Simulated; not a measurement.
Species: C₂H₆OS, charge 0, singlet. C2H6OS (SMILES CS(C)=O).
B3LYP-D3(BJ)/def2-TZVP minimum from the program:
```xyz
10

S      0.0001     0.2316    -0.4434
O     -0.0091     1.4791     0.3687
C      1.3569    -0.7945     0.1950
C     -1.3493    -0.8091     0.1868
H      1.2528    -0.8869     1.2761
H     -2.2783    -0.2983    -0.0600
H      1.3433    -1.7716    -0.2883
H      2.2817    -0.2736    -0.0462
H     -1.3222    -1.7861    -0.2964
H     -1.2508    -0.9004     1.2685
```

Quantity: enthalpy of formation at 298 K (by atomisation, with harmonic B3LYP-D3(BJ) thermal terms and the atoms' measured values of the G2/97 table; no spin-orbit terms), in kcal/mol. UHF or UKS for unpaired electrons; spin-orbit terms are left out. CBS(X,Y): correlation extrapolated as X^-3, Hartree-Fock from the larger set. A bracket is a step between two methods taken in the basis named. Functionals run without relativity, which enters their misses. Double hybrids freeze cores in their MP2 part. '+ core + X2C': CCSD(T) terms for core correlation (cc-pwCVTZ, 1s frozen past Ne) and scalar relativity (cc-pVTZ-DK). Where a partner has so few electrons that a lower coupled-cluster level is exact, that level stands in.

Measured: -36.2 kcal/mol, -151.5 kJ/mol (G2/97 table in ASE (Curtiss et al.)); atomic spin-orbit terms, which the calculations lack, would raise the computed values.

### Question
How far off this value is PBE/def2-TZVPD, in which direction, and which of these levels come nearer: r2SCAN/def2-TZVPD, B3LYP/def2-TZVPD, PBE0/def2-TZVPD, B2PLYP/def2-TZVPD, CCSD(T)/CBS(cc-pV(T+d)Z,cc-pV(Q+d)Z) + core + X2C?

### Answer
PBE gives -53.7 kcal/mol, 17.5 kcal/mol below it. Errors of the others: r2SCAN/def2-TZVPD -2.9; B3LYP/def2-TZVPD 9.0; PBE0/def2-TZVPD 1.8; B2PLYP/def2-TZVPD 13.7; CCSD(T)/CBS(cc-pV(T+d)Z,cc-pV(Q+d)Z) + core + X2C -0.8; CCSD(T)/CBS(cc-pV(T+d)Z,cc-pV(Q+d)Z) + [CCSDT(Q) - CCSD(T)]/cc-pV(D+d)Z + core + X2C -1.8 kcal/mol. Nearer than PBE: r2SCAN/def2-TZVPD, B3LYP/def2-TZVPD, PBE0/def2-TZVPD, B2PLYP/def2-TZVPD, CCSD(T)/CBS(cc-pV(T+d)Z,cc-pV(Q+d)Z) + core + X2C, CCSD(T)/CBS(cc-pV(T+d)Z,cc-pV(Q+d)Z) + [CCSDT(Q) - CCSD(T)]/cc-pV(D+d)Z + core + X2C.
